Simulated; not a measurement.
# Redistribution: C4H9Cl + C2H6O → C4H10O + C2H5Cl

Species: C4H9Cl (1-chlorobutane) `CCCCCl`, singlet; C2H6O (ethanol) `CCO`, singlet; C4H10O (1-butanol) `CCCCO`, singlet; C2H5Cl (chloroethane) `CCCl`, singlet. The partners trade Cl for OH; both sit on C, so the bond types are kept.

Shapes, held fixed at every level: PBE0-D4/def2-TZVP. Flexible molecules stand in one conformer, not always the lowest. Programs: an electronic-structure code. The zero-point and thermal change to 298 K, harmonic and unscaled (PBE0-D4/def2-TZVP), is +0.2 kJ/mol.

**The experiment to reproduce.** Tabulated heats of formation (Active Thermochemical Tables, CRC Handbook of Chemistry and Physics): C4H9Cl -154.4 (CRC); C2H6O -234.6 (ATcT); C4H10O -274.9 (CRC); C2H5Cl -111.2 (ATcT) kJ/mol, which give ΔH(298 K) = +2.8 kJ/mol.

```
               level                   kind  ΔH (kJ/mol)  computed − measured core time (all species)
    SPW92/def2-TZVPP                    LDA         +3.0                 +0.2                    15 s
r2SCAN-D4/def2-TZVPP               meta-GGA         +1.8                 -1.0                    50 s
        MP2/def2-SVP    perturbation theory         +3.6                 +0.7                       –
      MP2/def2-TZVPP    perturbation theory         +2.6                 -0.2                       –
    CCSD(T)/def2-SVP  coupled cluster or CI         +3.1                 +0.3                    66 s
  CCSD(T)/def2-TZVPP  coupled cluster or CI         +1.9                 -1.0                  73 min
CCSD(T)/CBS estimate  coupled cluster or CI         +1.7                 -1.1                  78 min
```

All levels lie within 4 kJ/mol, near the uncertainty of the heats themselves, so they can't be ranked here. The heats of C4H9Cl come from older tables and can be uncertain by 10 kJ/mol or more. The CBS estimate extrapolates MP2 from def2-TZVPP and def2-QZVPP and adds CCSD(T) − MP2 in the triple-zeta set, cores frozen. Core time is wall time times threads, on shared x86 and Arm servers, and rough.

Cost: 20 of the runs behind this (inputs of 8 to 15 atoms) took 0.85 s to 16 min of wall time each (median 4.9 s), on 2 to 4 threads of Arm Neoverse V1 or Intel Xeon 6975P-C (where recorded). Among them: CCSD(T)/def2-SVP single point (4 runs), 1.2 to 11 s each; r2SCAN-D4/def2-TZVPP single point (4 runs), 2.8 to 6 s each; CCSD(T)/def2-TZVPP single point (4 runs), 26 s to 16 min each; PBE0-D4/def2-TZVP vibrational analysis (4 runs), 63 s to 3.7 min each. The times give a sense of scale, and aren't a controlled comparison. Some hosts were shared, so the times are rough. The program was a development build.
